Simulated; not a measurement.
According to PBE in a plane-wave PAW code, Ge in the diamond structure (Fd-3m) relaxes to a = 5.761 Å. Ge has 4 nearest neighbours from 2.49 Å (tetrahedral).

Electronic character: no gap, with almost no states at the Fermi level (zero-gap or semimetallic).

An equation-of-state fit gives a bulk modulus of 58.6 GPa. The relaxed-ion elastic constants in GPa are C11 = 103, C12 = 36.7, C44 = 53.6. The elastic constants imply a Debye temperature near 338 K.

Measured, for comparison: gap (eV) 0.79 [static lattice; as given in Anna Miglio, Véronique Brousseau-Couture, Emile Godbout et al., npj Computational Materials (2020), arXiv:2011.12765] against 0.00 (no spin–orbit coupling); a (Å) 5.644 [static lattice; 0 K; as given in Daniel Mejia-Rodriguez, S. B. Trickey, Physical review. B. (2018), arXiv:1807.09216] against 5.761; B₀ (GPa) 77.3 [static lattice; 0 K; as given in arXiv:2110.11888] against 58.6. The calculation is for a static lattice.

The PBE relaxation kept the symmetry of its start. As this level gives no gap, shear constants depend on the k-mesh and smearing (Fermi–Dirac, 0.1 eV here). Spin–orbit coupling is left out wherever it is not named.

Potentials: the later of the program's two PAW sets.
